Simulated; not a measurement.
Rock-salt BaO, treated with r²SCAN0 (PAW).

Settings: plane-wave cutoff 520 eV, 8×8×8 k mesh, Fermi–Dirac smearing 0.01 eV, scalar-relativistic PAW data made under PBE.

Energies at three volumes about the minimum:

| V (Å³/atom) | E − E_lowest (meV/atom) |
|---|---|
| 20.788 | 0.68 |
| 21.031 | 0.00 |
| 21.557 | 3.20 |

Q: Fit a parabola by hand: where is the minimum, what lattice constant follows, and what is the bulk modulus?

A: Slopes: (0.00 − 0.68)/(21.031 − 20.788) = -2.798 and (3.20 − 0.00)/(21.557 − 21.031) = 6.084 meV/Å³. Curvature E″ = 2 × (6.084 − (-2.798))/(21.557 − 20.788) = 23.100 meV/Å⁶. From the middle of the first interval, the slope vanishes at V0 = 20.9095 − (-2.798)/23.100 = 21.031 Å³/atom. B = V0 E″ = 21.031 × 23.100 meV/Å³ × 0.1602 GPa per meV/Å³ = 77.8 GPa. With 8 atoms in the cube, a = (8 × 21.031)^(1/3) = 5.521 Å. The full Birch–Murnaghan fit to all volumes gives V0 = 21.025 Å³/atom and B0 = 79.7 GPa.

Measured, for comparison: bulk modulus 74.1 GPa, lattice constant a 5.54 Å (300 K, no zero-point or thermal correction; as tabulated in Santana et al. (2016), arXiv:1608.06321). Computed (rounded) less measured: bulk modulus +8 %. A static lattice is as a rule a little smaller and stiffer than an uncorrected measurement, which narrows the difference in the bulk modulus and would widen misses of the other sign.

The program is a code for electronic structure.
